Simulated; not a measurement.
In the unnamed program at the PBEsol level (PAW), YN in the rock salt structure (Fm-3m) relaxes to a = 4.856 Å. N has 6 nearest neighbours from 2.43 Å (octahedral); Y has 6 nearest neighbours from 2.43 Å (octahedral). Its formation energy from the elements is -1.84 eV/atom, with no fitted shifts.

It is gapped at this level: 0.07 eV (indirect). The valence maximum lies at Γ and the conduction minimum at X (3 equivalent valleys). HSE06 on the same cell gives 1.05 eV. Gap from PBEsol with spin–orbit coupling: 0.05 eV. Electrons at the band edge weigh 0.084, 0.084, 1.3 mₑ (principal values).

The bulk modulus is 1710 kbar.

Measured, for comparison: a (Å) 4.877 [temperature not stated; as given in G. Soto, M.G. Moreno-Armenta, A. Reyes-Serrato, Computational Materials Science (2007), arXiv:cond-mat/0703568] against 4.856; ΔH_f (eV/atom) -1.55 [room temperature; 298 K; as given in Rico Friedrich, Stefano Curtarolo, The Journal of Chemical Physics (2024), arXiv:2310.18187] against -1.84. The calculation is for a static lattice.

The cell was relaxed with PBEsol under the symmetry of its start. The run is not spin-polarised. The references are the lowest solids computed at this level, not always the standard phases (solids in place of the gases). Spin–orbit coupling is left out wherever it is not named.

Potentials: the later of the program's two PAW sets.
